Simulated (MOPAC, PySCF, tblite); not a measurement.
## How well does each level of theory give the band gap of rock-salt KCl?

Reference value: 8.5 eV (measured, temperature not stated, not corrected to a static lattice, our sources range from 8.50 to 8.70; as tabulated in Koller et al. (2013), arXiv:1304.4470).

```json
[
 {"level (code)": "AM1 semi-empirical Hartree-Fock (MOPAC)", "value (eV)": "10.53", "cell (Å³/atom)": "31.15", "difference (eV)": "+2.03"},
 {"level (code)": "GFN2-xTB (tblite)", "value (eV)": "1.53", "cell (Å³/atom)": "30.17", "difference (eV)": "-6.97"},
 {"level (code)": "PM6 semi-empirical Hartree-Fock (MOPAC)", "value (eV)": "10.35", "cell (Å³/atom)": "28.64", "difference (eV)": "+1.85"},
 {"level (code)": "PBE (PySCF)", "value (eV)": "5.18 ± 0.007", "cell (Å³/atom)": "31.15", "difference (eV)": "-3.32"},
 {"level (code)": "Hartree–Fock (PySCF)", "value (eV)": "13.49 ± 0.07", "cell (Å³/atom)": "31.15", "difference (eV)": "+4.99"},
 {"level (code)": "G0W0@Hartree–Fock (PySCF)", "value (eV)": "9.84 ± 0.2", "cell (Å³/atom)": "31.15", "difference (eV)": "+1.34"},
 {"level (code)": "G0W0@PBE (PySCF)", "value (eV)": "7.90 ± 0.2", "cell (Å³/atom)": "31.15", "difference (eV)": "-0.60"}
]
```

Leaving aside AM1 semi-empirical Hartree-Fock (MOPAC) (doubt noted below), GFN2-xTB (doubt noted below), PM6 semi-empirical Hartree-Fock (MOPAC) (doubt noted below): Once the reference is moved by up to 0.60 eV (a margin picked here for doubts on the reference and the settings, and for temperature and zero-point motion) and values within 0.03 eV count as equal, the nearest can be G0W0@PBE (-0.60 eV) or G0W0@Hartree–Fock (+1.34 eV). Farthest off among them: Hartree–Fock (+4.99 eV).

Density-functional gaps are differences of (generalised) Kohn–Sham levels of a static lattice; semilocal ones lie below quasiparticle gaps as a rule. Measured gaps hold zero-point and thermal shifts unless a correction is named.  A ± on a computed value is a rough bar: the spread of its extrapolation, a floor set from checks against published values, or a statistical error. AM1 semi-empirical Hartree-Fock (MOPAC), GFN2-xTB, PM6 semi-empirical Hartree-Fock (MOPAC): the gap is the least over the k points of the supercells run, and may not be converged with their size. The largest supercell alone gives 2.09 eV with GFN2-xTB (smaller ones 2.75 to 3.12 eV) and 10.98 eV with PM6. The 1.53 eV of GFN2-xTB is thus the gap of no single supercell: it pairs levels from different ones, and is an artefact of their size in part. AM1 semi-empirical Hartree-Fock (MOPAC), GFN2-xTB, PM6 semi-empirical Hartree-Fock (MOPAC): the method was fitted mainly to molecules. AM1 semi-empirical Hartree-Fock (MOPAC), PM6 semi-empirical Hartree-Fock (MOPAC): gaps of these semi-empirical methods are Hartree–Fock-like level differences, and their formation enthalpies are fitted 298 K values. Values are at the measured cell; GFN2-xTB at the level's own equilibrium cell; PM6 semi-empirical Hartree-Fock (MOPAC) at the level's own equilibrium cell.

Differences are worked out from the printed values.
